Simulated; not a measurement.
# CHAl (triplet): one geometry, many settings at distance Al1–C2 = 2.671 Å

What do other methods and options give for CHAl (triplet) at this geometry, and how long do they take?

Program: an electronic-structure code, Gaussian basis. Level of theory: the settings change from run to run. These are calculated values, not measurements.

18 further runs of the same task are left out: 14 that didn't finish, 4 set aside as unsound or not needed.

## Step 1: The geometry

The geometry derives from a PBE0/def2-TZVP stationary point (not a proven minimum). One bond is set to the value named and the two fragments are kept rigid.

3 atoms, charge 0, spin multiplicity 3.

Atoms are counted from 1 here; the program's logs count them from 0.

Bond lengths: Al1–H3 1.601 Å.

## Step 2: NEVPT2(4,5)/6-31G

in.yaml reads:

```yaml
crystal:
  periodic: [false, false, false]
  atoms:
    - {symbol: Al, position_ang: [0.000000, 0.000000, 0.356700]}
    - {symbol: C, position_ang: [0.000000, 0.000000, -2.314300]}
    - {symbol: H, position_ang: [0.000000, 0.000000, 1.957600]}
basis:
  gaussian: {orbitals: 6-31G}
magnetization: {spin_polarized: false, initial_magnetization: 2}
correlation: {method: sc_nevpt2, electrons: valence, active_space: {window: {electrons: 4, orbitals: 5}, states: [{multiplicity: 3, weights: [1, 1]}]}}
```

Started as:

```bash
> dft run in.yaml --threads 1 --pin off --events-out ev --progress --plain --max-ram 2393MiB
```

Output (excerpt; [...] marks lines left out):

```text
Functional definition: HF
  name "HF"
  cite "Fock, Z. Phys. 61, 126 (1930) doi:10.1007/BF01340294"
  parent pbe
[...]
497 factors; integrals over basis functions are off by at most 1.3e-7 eV
[...]
mean field -7622.14733332 eV, -280.1087480226 hartree, gradient 4.3e-6 eV, S^2 2.000000; 13 other end points of the search recorded, 0 dependent functions left out
reference -7622.14733332 eV, -280.1087480226 hartree; 11, 9 occupied and 13, 15 virtual orbitals, 497 factors
state -7622.61449536 eV, -280.1259159109 hartree
state -7621.59693417 eV, -280.0885212266 hartree
state -7622.61449536 eV, -280.1259159109 hartree; corrected -7623.99007569 eV, -280.1764675554 hartree
state -7621.59693417 eV, -280.0885212266 hartree; corrected -7622.88900050 eV, -280.1360037888 hartree
state -7622.62136595 eV, -280.1261684003 hartree
state -7621.36901131 eV, -280.0801452161 hartree
state -7622.62136595 eV, -280.1261684003 hartree; corrected -7624.06786757 eV, -280.1793263545 hartree
state -7621.36901131 eV, -280.0801452161 hartree; corrected -7622.74816329 eV, -280.1308281166 hartree
state -7622.61449536 eV, -280.1259159109 hartree; corrected -7623.99007569 eV, -280.1764675554 hartree
state -7621.59693417 eV, -280.0885212266 hartree; corrected -7622.88900050 eV, -280.1360037888 hartree
[...]
Total energy: -7623.43953810 eV, -280.1562356721 hartree
```

Run time: 2.6 s. Hardware: 1 thread of Arm Neoverse V2, shared host.

From the report: 100 determinants; active occupations (of the averaged states) 1.95, 1.00, 0.52, 0.52, 0.00.

## Step 3: CCSD on ROHF/6-31G

in.yaml reads:

```yaml
crystal:
  periodic: [false, false, false]
  atoms:
    - {symbol: Al, position_ang: [0.000000, 0.000000, 0.356700]}
    - {symbol: C, position_ang: [0.000000, 0.000000, -2.314300]}
    - {symbol: H, position_ang: [0.000000, 0.000000, 1.957600]}
basis:
  gaussian: {orbitals: 6-31G, point_charges: [{charge: -0.50, position_ang: [3.803, 0.862, -0.659]}]}
magnetization: {spin_polarized: false, initial_magnetization: 2}
correlation: {method: ccsd, electrons: outside_noble_gas, diis_vectors: 1}
```

The command is unchanged.

Output (excerpt; [...] marks lines left out):

```text
Functional definition: HF
  name "HF"
  cite "Fock, Z. Phys. 61, 126 (1930) doi:10.1007/BF01340294"
  parent pbe
[...]
297 factors; integrals over basis functions are off by at most 1.5e-4 eV
[...]
mean field -7622.25889765 eV, -280.1128479362 hartree, gradient 2.0e-6 eV, S^2 2.000000; 11 other end points of the search recorded, 0 dependent functions left out
[...]
determinant -7622.25889765 eV, -280.1128479362 hartree, with singles and doubles -7624.90566698 eV, -280.2101149146 hartree
determinant -7621.16699666 eV, -280.0727213146 hartree, with singles and doubles -7623.77874886 eV, -280.1687014379 hartree
determinant -7621.11860757 eV, -280.0709430485 hartree, with singles and doubles -7623.73069969 eV, -280.1669356634 hartree
determinant -7619.93026299 eV, -280.0272721908 hartree, with singles and doubles -7623.18116567 eV, -280.1467406607 hartree
6 core orbitals not correlated: weight in the atoms' cores, before any rotation towards them, 1.000 or more for the frozen orbitals, at most 0.000 for the correlated occupied ones
reference -7622.25889765 eV, -280.1128479362 hartree; 5, 3 occupied and 13, 15 virtual orbitals, 297 factors
second order -1.70579006 eV of doubles, -0.02815763 eV of singles
cycle   1  -2.64655774 eV  change    2.1e-4 eV  update   5.8e-3
[...]
cycle  32  -2.65718637 eV  change   -8.4e-7 eV  update   7.2e-6
WARN: the results are in doubt because among natural orbitals full CI differs from the method by -0.103 eV
Total energy: -7624.91608403 eV, -280.2104977342 hartree
In doubt: among natural orbitals full CI differs from the method by -0.103 eV
```

Run time: 1.1 s. Hardware: 1 thread of Arm Neoverse V2, shared host.

From the report: correlation -2.6572 eV; T1 0.060; largest double amplitude 0.10. Mind the lines of doubt at the end of the log.

## Step 4: MRCISD+Q(2,3)/6-31G

in.yaml reads:

```yaml
crystal:
  periodic: [false, false, false]
  atoms:
    - {symbol: Al, position_ang: [0.000000, 0.000000, 0.356700]}
    - {symbol: C, position_ang: [0.000000, 0.000000, -2.314300]}
    - {symbol: H, position_ang: [0.000000, 0.000000, 1.957600]}
basis:
  gaussian: {orbitals: 6-31G}
magnetization: {spin_polarized: false, initial_magnetization: 2}
correlation: {method: fic_mrcisd_q, electrons: all, active_space: {window: {electrons: 2, orbitals: 3}, states: [{multiplicity: 3, weights: [1, 1]}]}}
```

Same command.

Output (excerpt; [...] marks lines left out):

```text
Functional definition: HF
  name "HF"
  cite "Fock, Z. Phys. 61, 126 (1930) doi:10.1007/BF01340294"
  parent pbe
[...]
497 factors; integrals over basis functions are off by at most 1.3e-7 eV
[...]
mean field -7622.14733332 eV, -280.1087480226 hartree, gradient 4.3e-6 eV, S^2 2.000000; 13 other end points of the search recorded, 0 dependent functions left out
reference -7622.14733332 eV, -280.1087480226 hartree; 11, 9 occupied and 13, 15 virtual orbitals, 497 factors
state -7622.12953214 eV, -280.1080938412 hartree
state -7620.98202946 eV, -280.0659238954 hartree
contracted CI cycle   1: correlation 0.00000000 eV, 0.0000000000 hartree, residual 1.09e1 eV
contracted CI cycle   2: correlation -2.31945008 eV, -0.0852382183 hartree, residual 2.92e0 eV
contracted CI cycle   3: correlation -2.53113684 eV, -0.0930175631 hartree, residual 1.22e0 eV
[...]
contracted CI cycle   3: correlation -2.52640103 eV, -0.0928435254 hartree, residual 1.13e0 eV
contracted CI cycle   4: correlation -2.56306009 eV, -0.0941907211 hartree, residual 4.41e-1 eV
contracted CI cycle   5: correlation -2.56739718 eV, -0.0943501061 hartree, residual 1.87e-1 eV
contracted CI cycle   6: correlation -2.56840737 eV, -0.0943872300 hartree, residual 9.98e-2 eV
contracted CI cycle   7: correlation -2.56875634 eV, -0.0944000542 hartree, residual 6.46e-2 eV
contracted CI cycle   8: correlation -2.56884583 eV, -0.0944033432 hartree, residual 3.10e-2 eV
contracted CI cycle   9: correlation -2.56886747 eV, -0.0944041383 hartree, residual 1.37e-2 eV
contracted CI cycle  10: correlation -2.56887142 eV, -0.0944042833 hartree, residual 5.74e-3 eV
contracted CI cycle  11: correlation -2.56887216 eV, -0.0944043108 hartree, residual 2.07e-3 eV
state -7620.98202946 eV, -280.0659238954 hartree; corrected -7623.83137193 eV, -280.1706352999 hartree
Total energy: -7624.44791563 eV, -280.1932928630 hartree
```

It took 1.4 s on 1 thread of Arm Neoverse V2, shared host.

From the report: 5 determinants; active occupations (of the averaged states) 1.00, 0.50, 0.50.

## Step 5: NEVPT4(SD)(2,7)/6-31G

Changes to in.yaml since step 4:

```diff
@@ -9,2 +9,3 @@
 magnetization: {spin_polarized: false, initial_magnetization: 2}
-correlation: {method: fic_mrcisd_q, electrons: all, active_space: {window: {electrons: 2, orbitals: 3}, states: [{multiplicity: 3, weights: [1, 1]}]}}
+correlation: {method: fic_nevpt4_sd, electrons: outside_noble_gas, active_space: {window: {electrons: 2, orbitals: 7}, states: [{multiplicity: 3, weights: [1, 0.5, 1, 1]}]}}
+accuracy: high
```

Same command.

Output (excerpt; [...] marks lines left out):

```text
Functional definition: HF
  name "HF"
  cite "Fock, Z. Phys. 61, 126 (1930) doi:10.1007/BF01340294"
  parent pbe
[...]
513 factors; integrals over basis functions are off by at most 3.8e-9 eV
[...]
mean field -7622.14733336 eV, -280.1087480241 hartree, gradient 2.9e-8 eV, S^2 2.000000; 13 other end points of the search recorded, 0 dependent functions left out
reference -7622.14733336 eV, -280.1087480241 hartree; 11, 9 occupied and 13, 15 virtual orbitals, 513 factors
state -7621.80221643 eV, -280.0960652107 hartree
state -7620.81523535 eV, -280.0597943249 hartree
state -7620.80908851 eV, -280.0595684327 hartree
state -7618.55296199 eV, -279.9766573124 hartree
state -7621.80221643 eV, -280.0960652107 hartree; corrected -7624.59946225 eV, -280.1988620986 hartree
state -7620.81523535 eV, -280.0597943249 hartree; corrected -7623.28150019 eV, -280.1504278861 hartree
state -7620.80908851 eV, -280.0595684327 hartree; corrected -7623.27252994 eV, -280.1500982357 hartree
state -7618.55296199 eV, -279.9766573124 hartree; corrected -7623.32391484 eV, -280.1519865958 hartree
Total energy: -7623.66761632 eV, -280.1646173923 hartree
```

Wall time 2.9 s (1 thread of Arm Neoverse V2, shared host).

From the report: 29 determinants; active occupations (of the averaged states) 0.71, 0.57, 0.43, 0.29, 0.00, 0.00, 0.00.

## Step 6: CISD/6-31G

in.yaml reads:

```yaml
crystal:
  periodic: [false, false, false]
  atoms:
    - {symbol: Al, position_ang: [0.000000, 0.000000, 0.356700]}
    - {symbol: C, position_ang: [0.000000, 0.000000, -2.314300]}
    - {symbol: H, position_ang: [0.000000, 0.000000, 1.957600]}
basis:
  gaussian: {orbitals: 6-31G}
magnetization: {spin_polarized: false, initial_magnetization: 2}
correlation: {active_space: {ras: {orbitals: [9, 2, 13], electrons: 20, max_holes: 2, max_particles: 2}, fixed_orbitals: true}}
output: {forces: true}
```

The command is unchanged.

Output (excerpt; [...] marks lines left out):

```text
Functional definition: HF
  name "HF"
  cite "Fock, Z. Phys. 61, 126 (1930) doi:10.1007/BF01340294"
  parent pbe
[...]
297 factors; integrals over basis functions are off by at most 1.5e-4 eV
[...]
mean field -7622.14727468 eV, -280.1087458675 hartree, gradient 2.7e-6 eV, S^2 2.000000; 15 other end points of the search recorded, 0 dependent functions left out
reference -7622.14727468 eV, -280.1087458675 hartree; 11, 9 occupied and 13, 15 virtual orbitals, 297 factors
state -7624.75373414 eV, -280.2045314859 hartree
[...]
Total energy: -7624.75373414 eV, -280.2045314859 hartree
Atom 0 at     0.000000     0.000000     0.356700 Å, force    -0.000000    -0.000000    -2.050042 eV/Å
Atom 1 at     0.000000     0.000000    -2.314300 Å, force     0.000000     0.000000     1.079382 eV/Å
Atom 2 at     0.000000     0.000000     1.957600 Å, force     0.000000     0.000000     0.970660 eV/Å
Dipole moment:     0.000000    -0.000000     0.528902 e Å
```

Wall time 7.5 s (1 thread of Arm Neoverse V2, shared host).

From the report: 31,354 determinants.

## Step 7: CCSDT(Q)/B on ROHF/6-31G

Changes to in.yaml since step 6:

```diff
@@ -9,3 +9,3 @@
 magnetization: {spin_polarized: false, initial_magnetization: 2}
-correlation: {active_space: {ras: {orbitals: [9, 2, 13], electrons: 20, max_holes: 2, max_particles: 2}, fixed_orbitals: true}}
+correlation: {method: ccsdt_q_b, electrons: valence}
 output: {forces: true}
```

The command is unchanged.

Output (excerpt; [...] marks lines left out):

```text
Functional definition: HF
  name "HF"
  cite "Fock, Z. Phys. 61, 126 (1930) doi:10.1007/BF01340294"
  parent pbe
[...]
497 factors; integrals over basis functions are off by at most 1.3e-7 eV
[...]
mean field -7622.14733332 eV, -280.1087480226 hartree, gradient 4.3e-6 eV, S^2 2.000000; 14 other end points of the search recorded, 0 dependent functions left out
[...]
determinant -7622.14733332 eV, -280.1087480226 hartree, with singles and doubles -7624.80311850 eV, -280.2063463279 hartree
determinant -7621.00453266 eV, -280.0667508727 hartree, with singles and doubles -7623.61703364 eV, -280.1627585129 hartree
determinant -7619.73286417 eV, -280.0200179179 hartree, with singles and doubles -7622.98790107 eV, -280.1396383176 hartree
determinant -7618.64820740 eV, -279.9801575166 hartree, with singles and doubles -7621.58878498 eV, -280.0882217497 hartree
determinant -7618.43848946 eV, -279.9724505247 hartree, with singles and doubles -7622.73751898 eV, -280.1304369455 hartree
6 core orbitals not correlated: weight in the atoms' cores, before any rotation towards them, 1.000 or more for the frozen orbitals, at most 0.000 for the correlated occupied ones
reference -7622.14733332 eV, -280.1087480226 hartree; 5, 3 occupied and 13, 15 virtual orbitals, 497 factors
second order -1.70700821 eV of doubles, -0.02758013 eV of singles
cycle   1  -2.21437662 eV  change   -4.8e-1 eV  update   9.0e-2
[...]
cycle  30  -2.82513608 eV  change    3.2e-7 eV  update   2.7e-7
perturbative correction -0.00941269 eV, -0.0003459099 hartree
[...]
Total energy: -7624.98188209 eV, -280.2129157685 hartree
Atom 0 at     0.000000     0.000000     0.356700 Å, force     0.000000    -0.000000    -2.447593 eV/Å
Atom 1 at     0.000000     0.000000    -2.314300 Å, force    -0.000000    -0.000000     1.456547 eV/Å
Atom 2 at     0.000000     0.000000     1.957600 Å, force    -0.000000     0.000000     0.991046 eV/Å
Dipole moment:     0.000000    -0.000000     0.501695 e Å
```

It took 11 s on 1 thread of Arm Neoverse V2, shared host.

From the report: correlation -2.8345 eV; T1 0.071; largest double amplitude 0.12.

## Step 8: All runs side by side

Where basis and cores are those of an earlier FCI/6-31G run (-7624.9803 eV), and the state is the same kind, the miss against it is given. † marks a result that the program doubts.

```
                                         level         correlated  functions  energy (eV)  from FCI (meV)   time
    NEVPT2(4,5)/6-31G (mean of several states)            valence         24   -7623.4395                  2.6 s
  CCSD on ROHF/6-31G (beside a point charge) †  outside noble gas         24   -7624.9161                  1.1 s
  MRCISD+Q(2,3)/6-31G (mean of several states)                all         24   -7624.4479                  1.4 s
NEVPT4(SD)(2,7)/6-31G (mean of several states)  outside noble gas         24   -7623.6676                  2.9 s
                                    CISD/6-31G                all         24   -7624.7537                  7.5 s
                      CCSDT(Q)/B on ROHF/6-31G            valence         24   -7624.9819            -1.5   11 s
```

## Step 9: What came out

| quantity | value |
| --- | --- |
| runs | 6 |
| quickest | CCSD on ROHF/6-31G (beside a point charge) †, 1.1 s |
| slowest | CCSDT(Q)/B on ROHF/6-31G, 11 s |

**Reading.** Total energies in different bases, with other cores or another treatment of relativity can't be set against each other. CCSDT(Q)/B on ROHF/6-31G took 10 times as long as CCSD on ROHF/6-31G (beside a point charge) †; the jobs differ in more than the method.
